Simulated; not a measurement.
In r²SCAN (plane waves, PAW), Bi in the A7 (α-As type) structure (R-3m) relaxes to a = 4.535 Å, c = 12.372 Å.

Electronic character: no gap, with almost no states at the Fermi level (zero-gap or semimetallic).

Measured, for comparison: V (Å³/atom) 35.13 [static lattice; 0 K; as given in K. Lejaeghere, V. Van Speybroeck, G. Van Oost et al., Critical reviews in solid state and materials sciences (2013), arXiv:1204.2733] against 36.72. The calculation is for a static lattice.

Symmetry was held in the r²SCAN relaxation. Axis ratios of metals converge slowly with the k-mesh, so a and c are less sure than the volume. Spin–orbit coupling is left out wherever it is not named.

Potentials: the earlier of the program's two PAW sets. The files were generated under PBE; for other functionals the program regenerates the frozen cores, and for LDA and PBEsol the local potential too.
